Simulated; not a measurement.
Results of PBEsol (PAW) for chalcopyrite AgGaS2.

Run with plane-wave cutoff 520 eV, 8×8×8 k mesh, Fermi–Dirac smearing 0.01 eV, no spin polarisation, scalar-relativistic PAW data made under PBE.

Cell (measured lattice):

```cif
data_Ag4Ga4S8
_chemical_formula_sum 'Ga4 Ag4 S8'
_space_group_name_H-M_alt 'I-42d'
_space_group_IT_number 122
_space_group_name_Hall 'I -4 2bw'
_cell_length_a 5.75740
_cell_length_b 5.75740
_cell_length_c 10.30400
_cell_angle_alpha 90.000
_cell_angle_beta 90.000
_cell_angle_gamma 90.000
loop_
_atom_site_label
_atom_site_type_symbol
_atom_site_symmetry_multiplicity
_atom_site_Wyckoff_symbol
_atom_site_fract_x
_atom_site_fract_y
_atom_site_fract_z
_atom_site_occupancy
Ga1 Ga 4 b 0.00000 0.00000 0.50000 1
Ag1 Ag 4 a 0.00000 0.00000 0.00000 1
S1 S 8 d 0.28317 0.25000 0.12500 1
```
(The calculation used a cell of 8 atoms; values per cell refer to that cell.)

Task: Predict the band gap.

Result: 
- band gap: 0.89 eV

Measured, for comparison: band gap 2.73 eV (temperature not stated, no zero-point or thermal correction, direct or pseudo-direct at Γ; as tabulated in Ghosh et al. (2024), arXiv:2401.16805).

Note: cell and atoms aren't relaxed at this level (pressure -1.4 GPa).

Spin–orbit coupling is not included.

Computed values are for the static lattice.

The result took about 110 core-seconds (a rough figure).

The program is a quantum-chemistry and plane-wave code.
